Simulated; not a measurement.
# MgHF (singlet): one geometry, many settings at scale of all distances = 2.357

Aim: run MgHF (singlet) at one geometry under a spread of methods and options, and see what each costs and gives.

Program: an electronic-structure code, Gaussian basis. Level of theory: the settings change from run to run. These are calculated values, not measurements.

31 further runs of the same task are left out: 13 for a known fault of the program, 13 that didn't finish, 5 set aside as unsound or not needed.

### 1 The system

The geometry derives from a PBE0/def2-TZVP stationary point (not a proven minimum). All distances are scaled together.

3 atoms, charge 0, spin multiplicity 1.

Atoms are counted from 1 here; the program's logs count them from 0.

No contacts short enough for the rule that draws bonds.

Coordinates:

```xyz
3

F     0.0000    0.0000    4.0849
Mg    0.0000    0.0000   -0.0535
H     0.0000    0.0000   -4.0314
```

### 2 MP2 on UHF/6-31G

in.yaml reads:

```yaml
crystal:
  periodic: [false, false, false]
  atoms:
    - {symbol: F, position_ang: [0.000000, 0.000000, 4.084917]}
    - {symbol: Mg, position_ang: [0.000000, 0.000000, -0.053504]}
    - {symbol: H, position_ang: [0.000000, 0.000000, -4.031413]}
basis:
  gaussian: {orbitals: 6-31G, fitting: {mean_field: def2-universal-jkfit}}
magnetization: {spin_polarized: true, initial_magnetization: 0}
correlation: {method: mp2, electrons: outside_noble_gas}
```

Started as:

```sh
> dft run in.yaml --threads 1 --pin off --events-out ev --progress --plain --max-ram 2393MiB
```

The log of the run:

```text
Functional definition: HF
  name "HF"
  cite "Fock, Z. Phys. 61, 126 (1930) doi:10.1007/BF01340294"
  parent pbe
  exchange = exact_x
  correlation = 0
207 factors; integrals over basis functions are off by at most 2.1e-1 eV
mean field evaluation 1: about -8136.8114 eV, gradient 2.9e1 eV
mean field evaluation 2: about -8103.3474 eV, gradient 8.0e1 eV
mean field evaluation 4: about -8141.1904 eV, gradient 7.4e0 eV
mean field evaluation 8: about -8142.6393 eV, gradient 9.5e-1 eV
mean field evaluation 16: about -8143.0557 eV, gradient 2.7e0 eV
mean field evaluation 32: about -8146.8342 eV, gradient 1.3e0 eV
mean field evaluation 64: about -8145.7951 eV, gradient 2.2e0 eV
mean field evaluation 96: about -8148.5333 eV, gradient 3.4e-1 eV
mean field evaluation 128: about -8146.7455 eV, gradient 2.1e-1 eV
mean field evaluation 160: about -8148.0197 eV, gradient 3.3e0 eV
mean field evaluation 192: about -8148.5663 eV, gradient 1.5e-6 eV
mean field -8148.56629092 eV, -299.4542878947 hartree, gradient 1.5e-6 eV, S^2 1.025857; 21 other end points of the search recorded, 0 dependent functions left out
6 core orbitals not correlated: weight in the atoms' cores, before any rotation towards them, 1.000 or more for the frozen orbitals, at most 0.000 for the correlated occupied ones
reference -8148.56629092 eV, -299.4542878947 hartree; 5, 5 occupied and 13, 13 virtual orbitals, 207 factors
second order -2.64676245 eV of doubles, -0.00000000 eV of singles
Total energy: -8151.21305337 eV, -299.5515546208 hartree
```

Run time: 0.84 s. Hardware: 1 thread of Arm Neoverse V2, shared host.

From the report: ⟨S²⟩ of the determinant 1.026 (pure singlet: 0.00). The determinant is far from a pure spin state, so its energy mixes those of several spin states (harmless only where they are near-degenerate, as at dissociation).

### 3 CCSD(T) on RHF/6-31G

in.yaml reads:

```yaml
crystal:
  periodic: [false, false, false]
  atoms:
    - {symbol: F, position_ang: [0.000000, 0.000000, 4.084917]}
    - {symbol: Mg, position_ang: [0.000000, 0.000000, -0.053504]}
    - {symbol: H, position_ang: [0.000000, 0.000000, -4.031413]}
basis:
  gaussian: {orbitals: 6-31G}
magnetization: {spin_polarized: false}
correlation: {method: ccsd_t, electrons: all}
```

The command is unchanged.

The log of the run, cut to the lines that bear on the results:

```text
Functional definition: HF
  name "HF"
  cite "Fock, Z. Phys. 61, 126 (1930) doi:10.1007/BF01340294"
  parent pbe
[...]
240 factors; integrals over basis functions are off by at most 3.8e-4 eV
[...]
mean field -8142.65639908 eV, -299.2371033755 hartree, gradient 1.5e-6 eV, S^2 0.000000; 5 other end points of the search recorded, 0 dependent functions left out; unrestricted orbitals would lower it
[...]
determinant -8142.65639908 eV, -299.2371033755 hartree, with singles and doubles -8149.61436156 eV, -299.4928037802 hartree
determinant -8141.00682086 eV, -299.1764824940 hartree, with singles and doubles -8148.80784547 eV, -299.4631648609 hartree
determinant -8140.64586419 eV, -299.1632175810 hartree, with singles and doubles -8148.54010039 eV, -299.4533254106 hartree
determinant -8140.09872647 eV, -299.1431106408 hartree, with singles and doubles -8146.83481324 eV, -299.3906572637 hartree
unrestricted determinant -8148.56683146 eV, -299.4543077591 hartree, S^2 1.0257
reference -8142.65639908 eV, -299.2371033755 hartree; 11, 11 occupied and 13, 13 virtual orbitals, 240 factors
second order -6.63799961 eV of doubles, -0.00000000 eV of singles
cycle   1  -5.50230850 eV  change   -5.1e-1 eV  update   2.5e-1
[...]
cycle  58  -8.69178634 eV  change    4.8e-6 eV  update   2.6e-6
perturbative correction -8.56890900 eV, -0.3149015975 hartree
WARN: the results are in doubt because among natural orbitals full CI differs from the method by +1.124 eV
Total energy: -8159.91709442 eV, -299.8714222296 hartree
In doubt: among natural orbitals full CI differs from the method by +1.124 eV
```

Run time: 1.5 s. Hardware: 1 thread of Arm Neoverse V2, shared host.

From the report: correlation -17.2607 eV; T1 0.173; largest double amplitude 1.48. Mind the lines of doubt at the end of the log.

### 4 CASSCF(4,9)/6-31G

Edit in.yaml of step 3 so:

```diff
@@ -8,3 +8,4 @@
   gaussian: {orbitals: 6-31G}
-magnetization: {spin_polarized: false}
-correlation: {method: ccsd_t, electrons: all}
+correlation: {active_space: {window: {electrons: 4, orbitals: 9}}}
+accuracy: high
+scf: {lower_state_search: off}
```

Launched as before.

The log of the run:

```text
Functional definition: HF
  name "HF"
  cite "Fock, Z. Phys. 61, 126 (1930) doi:10.1007/BF01340294"
  parent pbe
  exchange = exact_x
  correlation = 0
these checks for a lower state are left out or cut short: stability, starts, cluster_reference, orbital_swaps, neighbouring_geometries, increment
430 factors; integrals over basis functions are off by at most 7.6e-9 eV
mean field evaluation 1: about -8136.8088 eV, gradient 4.1e1 eV
mean field evaluation 2: about -8136.8089 eV, gradient 4.1e1 eV
mean field evaluation 4: about -8141.3465 eV, gradient 1.8e1 eV
mean field evaluation 8: about -8142.6318 eV, gradient 2.6e0 eV
mean field evaluation 16: about -8142.6564 eV, gradient 5.7e-5 eV
mean field -8142.65639617 eV, -299.2371032686 hartree, gradient 2.7e-8 eV, S^2 0.000000; 0 other end points of the search recorded, 0 dependent functions left out
reference -8142.65639617 eV, -299.2371032686 hartree; 11, 11 occupied and 13, 13 virtual orbitals, 430 factors
state -8149.42531803 eV, -299.4858565588 hartree
Total energy: -8149.42531803 eV, -299.4858565588 hartree
Checks for a lower state left out: stability, starts, cluster_reference, orbital_swaps, neighbouring_geometries, increment
```

Wall time 0.63 s (1 thread of Arm Neoverse V2, shared host).

From the report: 1,296 determinants; active occupations 1.85, 1.01, 0.99, 0.05, 0.05, 0.05, 0.00, 0.00, 0.00.

### 5 BCCD(T) on UHF/6-31++G**

in.yaml reads:

```yaml
crystal:
  periodic: [false, false, false]
  atoms:
    - {symbol: F, position_ang: [0.000000, 0.000000, 4.084917]}
    - {symbol: Mg, position_ang: [0.000000, 0.000000, -0.053504]}
    - {symbol: H, position_ang: [0.000000, 0.000000, -4.031413]}
basis:
  gaussian: {orbitals: "6-31++G**"}
magnetization: {spin_polarized: true, initial_magnetization: 0}
correlation: {method: bccd_t, electrons: outside_noble_gas}
output: {forces: true}
```

Launched as before.

The log of the run, cut to the lines that bear on the results:

```text
Functional definition: HF
  name "HF"
  cite "Fock, Z. Phys. 61, 126 (1930) doi:10.1007/BF01340294"
  parent pbe
[...]
381 factors; integrals over basis functions are off by at most 4.5e-4 eV
[...]
mean field -8148.88208105 eV, -299.4658929678 hartree, gradient 3.1e-6 eV, S^2 1.031106; 31 other end points of the search recorded, 0 dependent functions left out
determinant -8148.88208105 eV, -299.4658929678 hartree, with singles and doubles -8153.56552142 eV, -299.6380062271 hartree
determinant -8148.86985669 eV, -299.4654437311 hartree, with singles and doubles -8153.54198614 eV, -299.6371413214 hartree
determinant -8147.24555919 eV, -299.4057518989 hartree, with singles and doubles -8152.83342333 eV, -299.6111021185 hartree
determinant -8147.23469869 eV, -299.4053527828 hartree, with singles and doubles -8151.03226186 eV, -299.5449106551 hartree
[...]
6 core orbitals not correlated: weight in the atoms' cores, before any rotation towards them, 1.000 or more for the frozen orbitals, at most 0.000 for the correlated occupied ones
reference -8148.88208105 eV, -299.4658929678 hartree; 5, 5 occupied and 37, 37 virtual orbitals, 381 factors
second order -4.06389248 eV of doubles, -0.00000000 eV of singles
cycle   1  -4.68207792 eV  change    1.5e-2 eV  update   9.5e-3
[...]
cycle   5  -4.67563931 eV  change    1.5e-9 eV  update   5.9e-9
perturbative correction -0.07144236 eV, -0.0026254583 hartree
[...]
Total energy: -8153.62916271 eV, -299.6403450014 hartree
Atom 0 at     0.000000     0.000000     4.084917 Å, force     0.000000     0.000000    -0.118450 eV/Å
Atom 1 at     0.000000     0.000000    -0.053504 Å, force    -0.000000     0.000000     0.118117 eV/Å
Atom 2 at     0.000000     0.000000    -4.031413 Å, force     0.000000     0.000000     0.000333 eV/Å
Dipole moment:     0.000000    -0.000000    -0.208982 e Å
```

Wall time 23 s (1 thread of Arm Neoverse V2, shared host).

From the report: ⟨S²⟩ of the determinant 1.031 (pure singlet: 0.00); correlation -4.7471 eV; largest double amplitude 0.08. The determinant is far from a pure spin state, so its energy mixes those of several spin states (harmless only where they are near-degenerate, as at dissociation).

### 6 CCSD(T) on UHF/def2-SVP

Edit in.yaml of step 5 so:

```diff
@@ -7,5 +7,5 @@
 basis:
-  gaussian: {orbitals: "6-31++G**"}
+  gaussian: {orbitals: def2-SVP}
 magnetization: {spin_polarized: true, initial_magnetization: 0}
-correlation: {method: bccd_t, electrons: outside_noble_gas}
+correlation: {method: ccsd_t, electrons: all}
 output: {forces: true}
```

Same command.

The log of the run, cut to the lines that bear on the results:

```text
Functional definition: HF
  name "HF"
  cite "Fock, Z. Phys. 61, 126 (1930) doi:10.1007/BF01340294"
  parent pbe
[...]
321 factors; integrals over basis functions are off by at most 7.9e-4 eV
[...]
mean field -8144.86186859 eV, -299.3181528849 hartree, gradient 2.3e-9 eV, S^2 1.012157; 35 other end points of the search recorded, 0 dependent functions left out
determinant -8144.86186859 eV, -299.3181528849 hartree, with singles and doubles -8150.02395651 eV, -299.5078561172 hartree
determinant -8144.85918017 eV, -299.3180540873 hartree, with singles and doubles -8150.02012991 eV, -299.5077154921 hartree
determinant -8143.23088883 eV, -299.2582154845 hartree, with singles and doubles -8147.91402901 eV, -299.4303177117 hartree
determinant -8143.13337256 eV, -299.2546318275 hartree, with singles and doubles -8147.52707627 eV, -299.4160974608 hartree
[...]
determinant -8144.85918017 eV, -299.3180540873 hartree, with singles and doubles -8150.02129424 eV, -299.5077582806 hartree
determinant -8139.21678368 eV, -299.1106998408 hartree, with singles and doubles -8149.11235949 eV, -299.4743555445 hartree
reference -8144.86186859 eV, -299.3181528849 hartree; 11, 11 occupied and 26, 26 virtual orbitals, 321 factors
second order -4.53677281 eV of doubles, -0.00000000 eV of singles
cycle   1  -5.16257763 eV  change    7.7e-7 eV  update   2.3e-6
[...]
cycle   5  -5.16257549 eV  change  -4.2e-10 eV  update   1.6e-9
perturbative correction -0.03494022 eV, -0.0012840293 hartree
[...]
Total energy: -8150.05938429 eV, -299.5091580642 hartree
Atom 0 at     0.000000     0.000000     4.084917 Å, force     0.000000     0.000000    -0.010583 eV/Å
Atom 1 at     0.000000     0.000000    -0.053504 Å, force    -0.000000     0.000000     0.013052 eV/Å
Atom 2 at     0.000000     0.000000    -4.031413 Å, force     0.000000     0.000000    -0.002469 eV/Å
Dipole moment:     0.000000     0.000000     0.043733 e Å
```

Run time: 44 s. Hardware: 1 thread of Arm Neoverse V2, shared host.

From the report: ⟨S²⟩ of the determinant 1.012 (pure singlet: 0.00); correlation -5.1975 eV; T1 0.008; largest double amplitude 0.14. The determinant is far from a pure spin state, so its energy mixes those of several spin states (harmless only where they are near-degenerate, as at dissociation).

### 7 All runs side by side

Where basis and cores are those of an earlier FCI/6-31G run (-8151.7875 eV), and the state is the same kind, the miss against it is given. † marks a result that the program doubts.

```
                   level         correlated  functions  energy (eV)  from FCI (meV)    time
        MP2 on UHF/6-31G  outside noble gas         24   -8151.2131           574.5  0.84 s
  CCSD(T) on RHF/6-31G †                all         24   -8159.9171                   1.5 s
       CASSCF(4,9)/6-31G                            24   -8149.4253          2362.2  0.63 s
BCCD(T) on UHF/6-31++G**  outside noble gas         48   -8153.6292                    23 s
 CCSD(T) on UHF/def2-SVP                all         37   -8150.0594                    44 s
```

### 8 Outcome

| quantity | value |
| --- | --- |
| runs | 5 |
| quickest | CASSCF(4,9)/6-31G, 0.63 s |
| slowest | CCSD(T) on UHF/def2-SVP, 44 s |

**Reading.** Total energies in different bases, with other cores or another treatment of relativity can't be set against each other. CCSD(T) on UHF/def2-SVP took 69 times as long as CASSCF(4,9)/6-31G; the jobs differ in more than the method. Hartree-Fock, CASSCF and CASCI lack dynamic correlation by design.
